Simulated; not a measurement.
**MgF+ (singlet): correlated methods under varied settings**

Aim: run MgF+ (singlet) at one geometry under a spread of methods and options, and see what each costs and gives.

Method: the settings change from run to run; program: unnamed code, Gaussian basis.

9 further runs of the same task are left out: 4 for a known fault of the program, 2 that didn't finish, 3 set aside as unsound or not needed.

**1. What is computed**

The geometry is a PBE0/def2-TZVP stationary point (not a proven minimum).

2 atoms, charge 1, spin multiplicity 1.

Atoms are counted from 1 here; the program's logs count them from 0.

Bond lengths: F1–Mg2 1.700 Å.

**2. CASCI(2,7)/6-31G**

The input, in.yaml:

```yaml
crystal:
  periodic: [false, false, false]
  atoms:
    - {symbol: F, position_ang: [0.000000, 0.000000, 0.000000]}
    - {symbol: Mg, position_ang: [0.000000, 0.000000, 1.699800]}
basis:
  gaussian: {orbitals: 6-31G}
total_charge: 1
correlation: {active_space: {window: {electrons: 2, orbitals: 7}, fixed_orbitals: true}}
scf: {lower_state_search: off}
```

Command:

```
dft run in.yaml --threads 1 --pin off --events-out ev --progress --plain --max-ram 2393MiB
```

Output:

```text
Functional definition: HF
  name "HF"
  cite "Fock, Z. Phys. 61, 126 (1930) doi:10.1007/BF01340294"
  parent pbe
  exchange = exact_x
  correlation = 0
these checks for a lower state are left out or cut short: stability, starts, cluster_reference, orbital_swaps, neighbouring_geometries, increment
212 factors; integrals over basis functions are off by at most 2.7e-4 eV
mean field evaluation 1: about -8120.6766 eV, gradient 7.8e1 eV
mean field evaluation 2: about -8120.7000 eV, gradient 7.7e1 eV
mean field evaluation 4: about -8129.9890 eV, gradient 4.4e0 eV
mean field evaluation 8: about -8130.0232 eV, gradient 6.2e-2 eV
mean field -8130.02318393 eV, -298.7728412816 hartree, gradient 1.4e-6 eV, S^2 0.000000; 0 other end points of the search recorded, 0 dependent functions left out
reference -8130.02318393 eV, -298.7728412816 hartree; 10, 10 occupied and 12, 12 virtual orbitals, 212 factors
state -8130.03675450 eV, -298.7733399911 hartree
WARN: the results are in doubt because the space or a class takes a part of the degenerate orbitals at -20.1256 eV
Total energy: -8130.03675450 eV, -298.7733399911 hartree
In doubt: the space or a class takes a part of the degenerate orbitals at -20.1256 eV
Checks for a lower state left out: stability, starts, cluster_reference, orbital_swaps, neighbouring_geometries, increment
```

It took 1.5 s on 1 thread of Intel Xeon at 2.50GHz, shared host.

From the report: 19 determinants; active occupations 2.00, 0.00, 0.00, 0.00, 0.00, 0.00, 0.00. The program marks this result as in doubt; its last lines say why.

**3. CISDTQ/STO-3G**

The input, in.yaml:

```yaml
crystal:
  periodic: [false, false, false]
  atoms:
    - {symbol: F, position_ang: [0.000000, 0.000000, 0.000000]}
    - {symbol: Mg, position_ang: [0.000000, 0.000000, 1.699800]}
basis:
  gaussian: {orbitals: STO-3G}
total_charge: 1
correlation: {active_space: {ras: {orbitals: [4, 0, 4], electrons: 8, max_holes: 4, max_particles: 4}, fixed_orbitals: true}}
```

Launched as before.

Output:

```text
Functional definition: HF
  name "HF"
  cite "Fock, Z. Phys. 61, 126 (1930) doi:10.1007/BF01340294"
  parent pbe
  exchange = exact_x
  correlation = 0
154 factors; integrals over basis functions are off by at most 2.4e-4 eV
mean field evaluation 1: about -8022.9975 eV, gradient 2.8e1 eV
mean field evaluation 2: about -8023.0073 eV, gradient 2.8e1 eV
mean field evaluation 4: about -8027.5814 eV, gradient 2.1e0 eV
mean field evaluation 8: about -8027.6078 eV, gradient 9.1e-4 eV
mean field -8027.60775765 eV, -295.0091437857 hartree, gradient 3.3e-6 eV, S^2 0.000000; 0 other end points of the search recorded, 0 dependent functions left out
reference -8027.60775765 eV, -295.0091437857 hartree; 10, 10 occupied and 4, 4 virtual orbitals, 154 factors
state -8028.92319464 eV, -295.0574852035 hartree
Total energy: -8028.92319464 eV, -295.0574852035 hartree
```

Run time: 1.2 s. Hardware: 1 thread of Intel Xeon at 2.50GHz, shared host.

From the report: 879 determinants.

**4. BCCD(T) on UHF/6-31G**

The input, in.yaml:

```yaml
crystal:
  periodic: [false, false, false]
  atoms:
    - {symbol: F, position_ang: [0.000000, 0.000000, 0.000000]}
    - {symbol: Mg, position_ang: [0.000000, 0.000000, 1.699800]}
basis:
  gaussian: {orbitals: 6-31G}
total_charge: 1
magnetization: {spin_polarized: true, initial_magnetization: 0}
correlation: {method: bccd_t, electrons: all}
```

Launched as before.

Output:

```text
Functional definition: HF
  name "HF"
  cite "Fock, Z. Phys. 61, 126 (1930) doi:10.1007/BF01340294"
  parent pbe
  exchange = exact_x
  correlation = 0
212 factors; integrals over basis functions are off by at most 2.7e-4 eV
mean field evaluation 1: about -8120.6766 eV, gradient 5.5e1 eV
mean field evaluation 2: about -8120.7000 eV, gradient 5.5e1 eV
mean field evaluation 4: about -8129.9890 eV, gradient 3.1e0 eV
mean field evaluation 8: about -8130.0232 eV, gradient 2.3e-3 eV
mean field evaluation 16: about -8129.9609 eV, gradient 3.1e0 eV
mean field evaluation 32: about -8130.0182 eV, gradient 8.0e-1 eV
mean field evaluation 64: about -8126.9037 eV, gradient 4.9e-2 eV
mean field evaluation 96: about -8123.1631 eV, gradient 5.3e-4 eV
mean field evaluation 128: about -8122.5663 eV, gradient 8.5e-5 eV
mean field evaluation 160: about -8122.5118 eV, gradient 5.1e-4 eV
mean field evaluation 192: about -8121.3024 eV, gradient 5.6e-2 eV
mean field evaluation 224: about -8130.0229 eV, gradient 1.2e-1 eV
mean field evaluation 256: about -8126.8974 eV, gradient 2.3e-1 eV
mean field evaluation 288: about -8126.9037 eV, gradient 6.4e-4 eV
mean field -8130.02318393 eV, -298.7728412816 hartree, gradient 1.7e-6 eV, S^2 0.000000; 3 other end points of the search recorded, 0 dependent functions left out
determinant -8130.02318393 eV, -298.7728412816 hartree, with singles and doubles -8133.83620175 eV, -298.9129671022 hartree
determinant -8126.90373377 eV, -298.6582036029 hartree, with singles and doubles -8129.33558920 eV, -298.7475726414 hartree
reference -8130.02318393 eV, -298.7728412816 hartree; 10, 10 occupied and 12, 12 virtual orbitals, 212 factors
second order -3.86787687 eV of doubles, -0.00000000 eV of singles
cycle   1  -3.77649289 eV  change   -2.4e-3 eV  update   2.3e-2
cycle   2  -3.78571454 eV  change   -9.2e-3 eV  update   7.1e-3
cycle   3  -3.78276191 eV  change    3.0e-3 eV  update   3.9e-3
cycle   4  -3.78430524 eV  change   -1.5e-3 eV  update   1.5e-3
cycle   5  -3.78355285 eV  change    7.5e-4 eV  update   5.8e-4
cycle   6  -3.78359239 eV  change   -4.0e-5 eV  update   3.1e-4
cycle   7  -3.78369014 eV  change   -9.8e-5 eV  update   1.2e-4
cycle   8  -3.78363491 eV  change    5.5e-5 eV  update   4.9e-5
cycle   9  -3.78364358 eV  change   -8.7e-6 eV  update   1.8e-5
perturbative correction -0.10089918 eV, -0.0037079765 hartree
Total energy: -8133.90772669 eV, -298.9155955951 hartree
```

Run time: 12 s. Hardware: 1 thread of Intel Xeon at 2.50GHz, shared host.

From the report: ⟨S²⟩ of the determinant 0.000 (pure singlet: 0.00); correlation -3.8845 eV; largest double amplitude 0.04.

**5. MRCISD+Q(4,4)/6-31G**

in.yaml, as its differences from that of step 4:

```diff
@@ -8,3 +8,3 @@
 total_charge: 1
-magnetization: {spin_polarized: true, initial_magnetization: 0}
-correlation: {method: bccd_t, electrons: all}
+correlation: {method: fic_mrcisd_q, electrons: valence, active_space: {window: {electrons: 4, orbitals: 4}}}
+accuracy: high
```

Same command.

Output:

```text
Functional definition: HF
  name "HF"
  cite "Fock, Z. Phys. 61, 126 (1930) doi:10.1007/BF01340294"
  parent pbe
  exchange = exact_x
  correlation = 0
408 factors; integrals over basis functions are off by at most 3.6e-9 eV
mean field evaluation 1: about -8120.6766 eV, gradient 7.8e1 eV
mean field evaluation 2: about -8120.7001 eV, gradient 7.7e1 eV
mean field evaluation 4: about -8129.9891 eV, gradient 4.4e0 eV
mean field evaluation 8: about -8130.0232 eV, gradient 6.2e-2 eV
mean field evaluation 16: about -8130.0232 eV, gradient 2.1e-8 eV
mean field -8130.02324095 eV, -298.7728433773 hartree, gradient 2.1e-8 eV, S^2 0.000000; 0 other end points of the search recorded, 0 dependent functions left out
reference -8130.02324095 eV, -298.7728433773 hartree; 10, 10 occupied and 12, 12 virtual orbitals, 408 factors
state -8131.37863103 eV, -298.8226530440 hartree
contracted CI cycle   1: correlation 0.00000000 eV, 0.0000000000 hartree, residual 1.66e1 eV
contracted CI cycle   2: correlation -2.28020183 eV, -0.0837958715 hartree, residual 2.95e0 eV
contracted CI cycle   3: correlation -2.40102927 eV, -0.0882361981 hartree, residual 1.12e0 eV
contracted CI cycle   4: correlation -2.42062862 eV, -0.0889564610 hartree, residual 4.85e-1 eV
contracted CI cycle   5: correlation -2.42471248 eV, -0.0891065401 hartree, residual 1.87e-1 eV
contracted CI cycle   6: correlation -2.42516249 eV, -0.0891230776 hartree, residual 6.09e-2 eV
contracted CI cycle   7: correlation -2.42521393 eV, -0.0891249680 hartree, residual 2.30e-2 eV
contracted CI cycle   8: correlation -2.42522111 eV, -0.0891252320 hartree, residual 8.73e-3 eV
contracted CI cycle   9: correlation -2.42522222 eV, -0.0891252726 hartree, residual 3.53e-3 eV
contracted CI cycle  10: correlation -2.42522238 eV, -0.0891252787 hartree, residual 1.40e-3 eV
contracted CI cycle  11: correlation -2.42522241 eV, -0.0891252797 hartree, residual 5.89e-4 eV
contracted CI cycle  12: correlation -2.42522242 eV, -0.0891252799 hartree, residual 2.24e-4 eV
contracted CI cycle  13: correlation -2.42522242 eV, -0.0891252799 hartree, residual 8.70e-5 eV
contracted CI cycle  14: correlation -2.42522242 eV, -0.0891252799 hartree, residual 2.91e-5 eV
contracted CI cycle  15: correlation -2.42522242 eV, -0.0891252799 hartree, residual 9.99e-6 eV
state -8131.37863103 eV, -298.8226530440 hartree; corrected -8133.87410062 eV, -298.9143598601 hartree
Total energy: -8133.87410062 eV, -298.9143598601 hartree
```

It took 11 s on 1 thread of Intel Xeon at 2.50GHz, shared host.

From the report: 20 determinants; active occupations 1.98, 1.98, 0.02, 0.02.

**6. CASCI(4,2)/6-31G**

in.yaml, as its differences from that of step 5:

```diff
@@ -8,3 +8,2 @@
 total_charge: 1
-correlation: {method: fic_mrcisd_q, electrons: valence, active_space: {window: {electrons: 4, orbitals: 4}}}
-accuracy: high
+correlation: {active_space: {window: {electrons: 4, orbitals: 2}, fixed_orbitals: true}}
```

Same command.

Output:

```text
Functional definition: HF
  name "HF"
  cite "Fock, Z. Phys. 61, 126 (1930) doi:10.1007/BF01340294"
  parent pbe
  exchange = exact_x
  correlation = 0
212 factors; integrals over basis functions are off by at most 2.7e-4 eV
mean field evaluation 1: about -8120.6766 eV, gradient 7.8e1 eV
mean field evaluation 2: about -8120.7000 eV, gradient 7.7e1 eV
mean field evaluation 4: about -8129.9890 eV, gradient 4.4e0 eV
mean field evaluation 8: about -8130.0232 eV, gradient 6.2e-2 eV
mean field -8130.02318393 eV, -298.7728412816 hartree, gradient 1.4e-6 eV, S^2 0.000000; 0 other end points of the search recorded, 0 dependent functions left out
reference -8130.02318393 eV, -298.7728412816 hartree; 10, 10 occupied and 12, 12 virtual orbitals, 212 factors
state -8130.02318393 eV, -298.7728412816 hartree
Total energy: -8130.02318393 eV, -298.7728412816 hartree
```

It took 1.7 s on 1 thread of Intel Xeon at 2.50GHz, shared host.

From the report: 1 determinant; active occupations 2.00, 2.00. With so small a space the active step adds no correlation: the energy is the mean field's.

**7. MP2 on UHF/6-31G**

in.yaml, as its differences from that of step 6:

```diff
@@ -8,2 +8,4 @@
 total_charge: 1
-correlation: {active_space: {window: {electrons: 4, orbitals: 2}, fixed_orbitals: true}}
+magnetization: {spin_polarized: true, initial_magnetization: 0}
+correlation: {method: mp2, electrons: valence}
+output: {forces: true}
```

The command is unchanged.

Output:

```text
Functional definition: HF
  name "HF"
  cite "Fock, Z. Phys. 61, 126 (1930) doi:10.1007/BF01340294"
  parent pbe
  exchange = exact_x
  correlation = 0
212 factors; integrals over basis functions are off by at most 2.7e-4 eV
mean field evaluation 1: about -8120.6766 eV, gradient 5.5e1 eV
mean field evaluation 2: about -8120.7000 eV, gradient 5.5e1 eV
mean field evaluation 4: about -8129.9890 eV, gradient 3.1e0 eV
mean field evaluation 8: about -8130.0232 eV, gradient 2.3e-3 eV
mean field evaluation 16: about -8126.9039 eV, gradient 1.8e-1 eV
mean field evaluation 32: about -8126.8550 eV, gradient 1.2e0 eV
mean field -8130.02318393 eV, -298.7728412816 hartree, gradient 1.7e-6 eV, S^2 0.000000; 3 other end points of the search recorded, 0 dependent functions left out
2 core orbitals not correlated: weight in the atoms' cores, before any rotation towards them, 1.000 or more for the frozen orbitals, at most 0.000 for the correlated occupied ones
reference -8130.02318393 eV, -298.7728412816 hartree; 8, 8 occupied and 12, 12 virtual orbitals, 212 factors
second order -3.83976972 eV of doubles, -0.00000000 eV of singles
the calculation of the forces begins
Total energy: -8133.86295364 eV, -298.9139502161 hartree
Atom 0 at     0.000000     0.000000     0.000000 Å, force    -0.000000    -0.000000    -1.292102 eV/Å
Atom 1 at     0.000000     0.000000     1.699800 Å, force     0.000000    -0.000000     1.292102 eV/Å
Dipole moment:    -0.000000    -0.000000     1.963257 e Å
```

Run time: 2.3 s. Hardware: 1 thread of Intel Xeon at 2.50GHz, shared host.

From the report: ⟨S²⟩ of the determinant 0.000 (pure singlet: 0.00).

**8. MRCISD+Q(8,4)/6-31G**

The input, in.yaml:

```yaml
crystal:
  periodic: [false, false, false]
  atoms:
    - {symbol: F, position_ang: [0.000000, 0.000000, 0.000000]}
    - {symbol: Mg, position_ang: [0.000000, 0.000000, 1.699800]}
basis:
  gaussian: {orbitals: 6-31G}
total_charge: 1
correlation: {method: fic_mrcisd_q, electrons: outside_noble_gas, active_space: {window: {electrons: 8, orbitals: 4}}}
accuracy: high
```

Same command.

Output:

```text
Functional definition: HF
  name "HF"
  cite "Fock, Z. Phys. 61, 126 (1930) doi:10.1007/BF01340294"
  parent pbe
  exchange = exact_x
  correlation = 0
408 factors; integrals over basis functions are off by at most 3.6e-9 eV
mean field evaluation 1: about -8120.6766 eV, gradient 7.8e1 eV
mean field evaluation 2: about -8120.7001 eV, gradient 7.7e1 eV
mean field evaluation 4: about -8129.9891 eV, gradient 4.4e0 eV
mean field evaluation 8: about -8130.0232 eV, gradient 6.2e-2 eV
mean field evaluation 16: about -8130.0232 eV, gradient 2.1e-8 eV
mean field -8130.02324095 eV, -298.7728433773 hartree, gradient 2.1e-8 eV, S^2 0.000000; 0 other end points of the search recorded, 0 dependent functions left out
reference -8130.02324095 eV, -298.7728433773 hartree; 10, 10 occupied and 12, 12 virtual orbitals, 408 factors
state -8130.02324095 eV, -298.7728433773 hartree
contracted CI cycle   1: correlation 0.00000000 eV, 0.0000000000 hartree, residual 2.07e1 eV
contracted CI cycle   2: correlation -3.42396420 eV, -0.1258283634 hartree, residual 2.88e0 eV
contracted CI cycle   3: correlation -3.55979695 eV, -0.1308201249 hartree, residual 1.33e0 eV
contracted CI cycle   4: correlation -3.58471112 eV, -0.1317357040 hartree, residual 3.65e-1 eV
contracted CI cycle   5: correlation -3.58695722 eV, -0.1318182467 hartree, residual 1.07e-1 eV
contracted CI cycle   6: correlation -3.58713572 eV, -0.1318248063 hartree, residual 3.53e-2 eV
contracted CI cycle   7: correlation -3.58716147 eV, -0.1318257526 hartree, residual 1.30e-2 eV
contracted CI cycle   8: correlation -3.58716428 eV, -0.1318258557 hartree, residual 4.51e-3 eV
contracted CI cycle   9: correlation -3.58716466 eV, -0.1318258699 hartree, residual 1.34e-3 eV
contracted CI cycle  10: correlation -3.58716469 eV, -0.1318258708 hartree, residual 3.53e-4 eV
contracted CI cycle  11: correlation -3.58716469 eV, -0.1318258709 hartree, residual 1.10e-4 eV
contracted CI cycle  12: correlation -3.58716469 eV, -0.1318258709 hartree, residual 2.01e-5 eV
contracted CI cycle  13: correlation -3.58716469 eV, -0.1318258709 hartree, residual 6.54e-6 eV
contracted CI cycle  14: correlation -3.58716469 eV, -0.1318258709 hartree, residual 1.67e-6 eV
contracted CI cycle  15: correlation -3.58716469 eV, -0.1318258709 hartree, residual 4.76e-7 eV
state -8130.02324095 eV, -298.7728433773 hartree; corrected -8133.76087819 eV, -298.9101990123 hartree
Total energy: -8133.76087819 eV, -298.9101990123 hartree
```

It took 4.2 s on 1 thread of Intel Xeon at 2.50GHz, shared host.

From the report: 1 determinant; active occupations 2.00, 2.00, 2.00, 2.00.

**9. HF/def2-SVPD**

The input, in.yaml:

```yaml
crystal:
  periodic: [false, false, false]
  atoms:
    - {symbol: F, position_ang: [0.000000, 0.000000, 0.000000]}
    - {symbol: Mg, position_ang: [0.000000, 0.000000, 1.699800]}
basis:
  gaussian: {orbitals: def2-SVPD, fitting: {mean_field: def2-universal-jkfit}}
total_charge: 1
magnetization: {spin_polarized: false}
hamiltonian: {xc: hf}
output: {orbitals: {seedname: orbitals}}
```

Same command.

Output:

```text
Functional definition: HF
  name "HF"
  cite "Fock, Z. Phys. 61, 126 (1930) doi:10.1007/BF01340294"
  parent pbe
  exchange = exact_x
  correlation = 0
189 factors; integrals over basis functions are off by at most 2.8e-1 eV
mean field evaluation 1: about -8117.3519 eV, gradient 7.9e1 eV
mean field evaluation 2: about -8119.7063 eV, gradient 6.9e1 eV
mean field evaluation 4: about -8127.3106 eV, gradient 3.8e-1 eV
mean field evaluation 8: about -8127.3119 eV, gradient 8.9e-6 eV
mean field -8127.31191194 eV, -298.6732038738 hartree, gradient 8.9e-6 eV, S^2 0.000000; 0 other end points of the search recorded, 0 dependent functions left out
reference -8127.31191194 eV, -298.6732038738 hartree; 10, 10 occupied and 34, 34 virtual orbitals, 189 factors
Total energy: -8127.31191194 eV, -298.6732038738 hartree
```

Run time: 1 s. Hardware: 1 thread of Intel Xeon at 2.50GHz, shared host.

**10. CCSD(T)/6-31G**

The input, in.yaml:

```yaml
crystal:
  periodic: [false, false, false]
  atoms:
    - {symbol: F, position_ang: [0.000000, 0.000000, 0.000000]}
    - {symbol: Mg, position_ang: [0.000000, 0.000000, 1.699800]}
basis:
  gaussian: {orbitals: 6-31G}
total_charge: 1
magnetization: {spin_polarized: false}
hamiltonian: {xc: {name: PBE0}}
correlation: {method: ccsd_t, electrons: all}
output: {forces: true}
```

Launched as before.

Output:

```text
Functional definition: PBE0
  name "PBE0"
  cite "Adamo & Barone, J. Chem. Phys. 110, 6158 (1999) doi:10.1063/1.478522"
  cite "Perdew, Burke & Ernzerhof, Phys. Rev. Lett. 77, 3865 (1996) doi:10.1103/PhysRevLett.77.3865"
  parent pbe
  parameter a = 0.25
  parameter kappa = 0.804
  parameter beta = 0.06672455060314922
  exchange = (1 - a)*pbe_x(kappa = kappa, mu = beta*pi^2/3) + a*exact_x
  correlation = pbe_c(beta = beta)
212 factors; integrals over basis functions are off by at most 2.7e-4 eV
mean field evaluation 1: about -8130.9431 eV, gradient 1.0e2 eV
mean field evaluation 2: about -8130.9253 eV, gradient 1.0e2 eV
mean field evaluation 4: about -8144.5611 eV, gradient 3.8e1 eV
mean field evaluation 8: about -8147.5186 eV, gradient 4.8e-1 eV
mean field evaluation 16: about -8147.5190 eV, gradient 4.6e-6 eV
mean field evaluation 32: about -8032.2328 eV, gradient 6.1e1 eV
mean field -8147.51898583 eV, -299.4158001427 hartree, gradient 4.6e-6 eV, S^2 0.000000; 0 other end points of the search recorded, 0 dependent functions left out
reference -8129.74126804 eV, -298.7624810640 hartree; 10, 10 occupied and 12, 12 virtual orbitals, 212 factors
second order -4.26375670 eV of doubles, -0.23988715 eV of singles
cycle   1  -3.75135062 eV  change    7.3e-1 eV  update   1.3e-1
cycle   2  -4.02376172 eV  change   -2.7e-1 eV  update   8.2e-2
cycle   3  -4.04904506 eV  change   -2.5e-2 eV  update   6.9e-3
cycle   4  -4.05984635 eV  change   -1.1e-2 eV  update   3.4e-3
cycle   5  -4.05961444 eV  change    2.3e-4 eV  update   1.0e-3
cycle   6  -4.05935973 eV  change    2.5e-4 eV  update   5.5e-4
cycle   7  -4.05924861 eV  change    1.1e-4 eV  update   2.1e-4
cycle   8  -4.05925060 eV  change   -2.0e-6 eV  update   7.9e-5
cycle   9  -4.05929222 eV  change   -4.2e-5 eV  update   3.9e-5
cycle  10  -4.05932409 eV  change   -3.2e-5 eV  update   1.2e-5
cycle  11  -4.05932887 eV  change   -4.8e-6 eV  update   4.7e-6
cycle  12  -4.05933022 eV  change   -1.4e-6 eV  update   1.3e-6
perturbative correction -0.11179401 eV, -0.0041083539 hartree
the calculation of the forces begins
Total energy: -8133.91239227 eV, -298.9157670520 hartree
Atom 0 at     0.000000     0.000000     0.000000 Å, force     0.000000    -0.000000    -1.301048 eV/Å
Atom 1 at     0.000000     0.000000     1.699800 Å, force     0.000000    -0.000000     1.301048 eV/Å
Dipole moment:     0.000000     0.000000     1.952592 e Å
```

It took 6.5 s on 1 thread of Intel Xeon at 2.50GHz, shared host.

From the report: correlation -4.1711 eV; T1 0.009; largest double amplitude 0.04. The orbitals are Kohn-Sham ones, so correlation energy and T1 don't compare with those on Hartree-Fock orbitals.

**11. The runs in one table**

Where basis and cores are those of an earlier FCI/6-31G run (-8133.8183 eV), and the state is the same kind, the miss against it is given. † marks a result that the program doubts.

```
                           level         correlated  functions  energy (eV)  from FCI (meV)   time
              CASCI(2,7)/6-31G †                            22   -8130.0368          3781.5  1.5 s
                   CISDTQ/STO-3G  outside noble gas         14   -8028.9232                  1.2 s
            BCCD(T) on UHF/6-31G                all         22   -8133.9077                   12 s
             MRCISD+Q(4,4)/6-31G            valence         22   -8133.8741                   11 s
                CASCI(4,2)/6-31G                            22   -8130.0232          3795.1  1.7 s
                MP2 on UHF/6-31G            valence         22   -8133.8630                  2.3 s
             MRCISD+Q(8,4)/6-31G  outside noble gas         22   -8133.7609            57.4  4.2 s
                    HF/def2-SVPD                            44   -8127.3119                    1 s
CCSD(T)/6-31G (on PBE0 orbitals)                all         22   -8133.9124                  6.5 s
```

**12. What came out**

| quantity | value |
| --- | --- |
| runs | 9 |
| quickest | HF/def2-SVPD, 1 s |
| slowest | BCCD(T) on UHF/6-31G, 12 s |

In words: Total energies in different bases, with other cores or another treatment of relativity can't be set against each other. BCCD(T) on UHF/6-31G took 12 times as long as HF/def2-SVPD; the jobs differ in more than the method. Hartree-Fock, CASSCF and CASCI lack dynamic correlation by design.
